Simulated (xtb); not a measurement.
xtb input (GFN2-xTB):

```bash
xtb mol.xyz --gfn 2 --ohess tight --chrg -1 --uhf 0
```
mol.xyz:
```
9

C      1.01488089    -1.09038907    -0.00171378
C      1.31058360     0.28016807    -0.02963379
N      0.41561692     1.34715368    -0.04459002
C     -0.84737143     0.97272150     0.03825510
C     -1.27222965    -0.40303282     0.05902157
N     -0.34312416    -1.37280334     0.03114688
H      2.34398420     0.63280214    -0.08175220
H     -1.62686134     1.76696701     0.01261140
H     -2.26592254    -0.62242304     0.10474188
```

Output:

```
           -------------------------------------------------
          |                Calculation Setup                |
           -------------------------------------------------

           -------------------------------------------------
          |                 G F N 2 - x T B                 |
           -------------------------------------------------

        Reference                      10.1021/acs.jctc.8b01176
      * Hamiltonian:
        H0-scaling (s, p, d)           1.850000    2.230000    2.230000
        zeta-weighting                 0.500000
      * Dispersion:
        s8                             2.700000
        a1                             0.520000
        a2                             5.000000
        s9                             5.000000
      * Repulsion:
        kExp                           1.500000    1.000000
        rExp                           1.000000
      * Coulomb:
        alpha                          2.000000
        third order                    shell-resolved
        anisotropic                    true
        a3                             3.000000
        a5                             4.000000
        cn-shift                       1.200000
        cn-exp                         4.000000
        max-rad                        5.000000

          ...................................................
          :                      SETUP                      :
          :.................................................:
          :  # basis functions                  27          :
          :  # atomic orbitals                  27          :
          :  # shells                           15          :
          :  # electrons                        30          :
          :  max. iterations                   250          :
          :  Hamiltonian                  GFN2-xTB          :
          :  restarted?                      false          :
          :  GBSA solvation                  false          :
          :  PC potential                    false          :
          :  electronic temp.          300.0000000     K    :
          :  accuracy                    1.0000000          :
          :  -> integral cutoff          0.2500000E+02      :
          :  -> integral neglect         0.1000000E-07      :
          :  -> SCF convergence          0.1000000E-05 Eh   :
          :  -> wf. convergence          0.1000000E-03 e    :
          :  Broyden damping             0.4000000          :
          :  net charge                         -1          :
          :  unpaired electrons                  0          :
          ...................................................

 iter      E             dE          RMSdq      gap      omega  full diag
   1    -16.1465193 -0.161465E+02  0.594E+00    2.19       0.0  T
   2    -16.1935634 -0.470441E-01  0.426E+00    0.31       1.0  T
   3    -16.2124484 -0.188850E-01  0.227E+00    1.34       1.0  T
   4    -16.2196383 -0.718986E-02  0.676E-01    1.03       1.0  T
   5    -16.2236957 -0.405742E-02  0.214E-01    0.99       1.0  T
   6    -16.2237879 -0.921273E-04  0.122E-01    1.00       1.0  T
[...]
 * 7 selected distances

     #   Z          #   Z                                           value/Å
     2   6 C        3   7 N                                       1.3299750
     3   7 N        4   6 C                                       1.3351435
     4   6 C        5   6 C                                       1.3810364 (max)
     5   6 C        6   7 N                                       1.3234011
     2   6 C        7   1 H                                       1.0990985
     4   6 C        8   1 H                                       1.0935972 (min)
     5   6 C        9   1 H                                       1.0988073

 * 3 distinct bonds (by element types)

   Z      Z             #   av. dist./Å        max./Å        min./Å
   1 H    6 C           3     1.0971677     1.0990985     1.0935972
   6 C    6 C           1     1.3810364     1.3810364     1.3810364
   6 C    7 N           3     1.3295066     1.3351435     1.3234011

           -------------------------------------------------
          |               Frequency Printout                |
           -------------------------------------------------
 projected vibrational frequencies (cm⁻¹)
eigval :       -0.00    -0.00    -0.00    -0.00    -0.00     0.00
eigval :      117.27   248.99   570.04   656.00   697.27   748.53
eigval :      864.00   891.13   999.04  1036.87  1096.16  1113.49
eigval :     1162.05  1238.88  1315.76  1378.88  1454.54  1545.81
eigval :     2808.81  2837.38  2878.60
 reduced masses (amu)
   1: 12.19   2: 12.20   3: 12.46   4: 12.19   5: 11.41   6: 10.78   7:  9.67   8: 11.83
   9: 12.83  10: 11.60  11: 10.55  12:  3.86  13:  4.80  14:  3.23  15: 11.82  16: 12.04
  17: 10.66  18:  7.22  19:  7.17  20:  5.55  21:  6.25  22:  9.91  23: 10.80  24: 11.00
  25:  1.70  26:  1.73  27:  1.79
 IR intensities (km·mol⁻¹)
   1:  9.77   2: 11.06   3: 11.87   4:  7.02   5:  5.23   6:  0.24   7: 16.65   8:  0.84
   9:  1.61  10:  2.54  11:  4.64  12:  7.05  13:  2.20  14:  0.12  15: 29.42  16:  1.19
  17: 15.67  18:  8.42  19:  3.87  20:  8.59  21:  3.59  22: 51.21  23: 43.37  24:  4.83
  25:436.51  26:289.40  27:299.00
 Raman intensities (Ä⁴*amu⁻¹)
   1:  0.00   2:  0.00   3:  0.00   4:  0.00   5:  0.00   6:  0.00   7:  0.00   8:  0.00
   9:  0.00  10:  0.00  11:  0.00  12:  0.00  13:  0.00  14:  0.00  15:  0.00  16:  0.00
  17:  0.00  18:  0.00  19:  0.00  20:  0.00  21:  0.00  22:  0.00  23:  0.00  24:  0.00
  25:  0.00  26:  0.00  27:  0.00
 output can be read by thermo (or use thermo option).
 writing <g98.out> molden fake output.
 recommended (thermochemical) frequency scaling factor: 1.0
           -------------------------------------------------
          |             Thermodynamic Functions             |
           -------------------------------------------------

cs  symmetry found (for desy threshold:  0.10E+00) used in thermo

          ...................................................
          :                      SETUP                      :
          :.................................................:
          :  # frequencies                          21      :
          :  # imaginary freq.                       0      :
          :  linear?                             false      :
          :  only rotor calc.                    false      :
          :  symmetry                               cs      :
          :  rotational number                       1      :
          :  scaling factor                  1.0000000      :
          :  rotor cutoff                   50.0000000 cm⁻¹ :
          :  imag. cutoff                  -20.0000000 cm⁻¹ :
          :.................................................:

    mode    ω/cm⁻¹     T·S(HO)/kcal·mol⁻¹    T·S(FR)/kcal·mol⁻¹   T·S(vib)
   ------------------------------------------------------------------------
       1    117.27    -0.93764 ( 96.80%)    -0.80361 (  3.20%)    -0.93335
       2    248.99    -0.51811 ( 99.84%)    -0.58078 (  0.16%)    -0.51821
   ------------------------------------------------------------------------
Note: The following floating-point exceptions are signalling: IEEE_UNDERFLOW_FLAG IEEE_DENORMAL
normal termination of xtb

   temp. (K)  partition function   enthalpy   heat capacity  entropy
                                   cal/mol     cal/K/mol   cal/K/mol   J/K/mol
 298.15  VIB   4.19                 1258.335     10.405      7.054
         ROT  0.764E+05              888.752      2.981     25.326
         INT  0.320E+06             2147.088     13.386     32.380
         TR   0.680E+27             1481.254      4.968     39.001
         TOT                        3628.3415    18.3538    71.3806   298.6566

       T/K    H(0)-H(T)+PV         H(T)/Eh          T*S/Eh         G(T)/Eh
   ------------------------------------------------------------------------
    298.15    0.578213E-02    0.642388E-01    0.339152E-01    0.303235E-01
   ------------------------------------------------------------------------

         :::::::::::::::::::::::::::::::::::::::::::::::::::::
         ::                  THERMODYNAMIC                  ::
         :::::::::::::::::::::::::::::::::::::::::::::::::::::
         :: total free energy         -15.999113642909 Eh   ::
         ::.................................................::
         :: total energy              -16.029437160586 Eh   ::
         :: zero point energy           0.058456632807 Eh   ::
         :: G(RRHO) w/o ZPVE           -0.028133115129 Eh   ::
         :: G(RRHO) contrib.            0.030323517678 Eh   ::
         :::::::::::::::::::::::::::::::::::::::::::::::::::::

optimized geometry written to: xtbopt.xyz

           -------------------------------------------------
          | TOTAL ENERGY              -16.029437160586 Eh   |
          | TOTAL ENTHALPY            -15.965198397475 Eh   |
          | TOTAL FREE ENERGY         -15.999113642909 Eh   |
          | GRADIENT NORM               0.000445293005 Eh/α |
          | HOMO-LUMO GAP               1.234937790007 eV   |
           -------------------------------------------------

------------------------------------------------------------------------
------------------------------------------------------------------------
 total:
 SCF:
 ANC optimizer:
 analytical hessian:
```

It need not be the lowest isomer of its formula. Whether it binds its extra electron was not tested at this geometry.
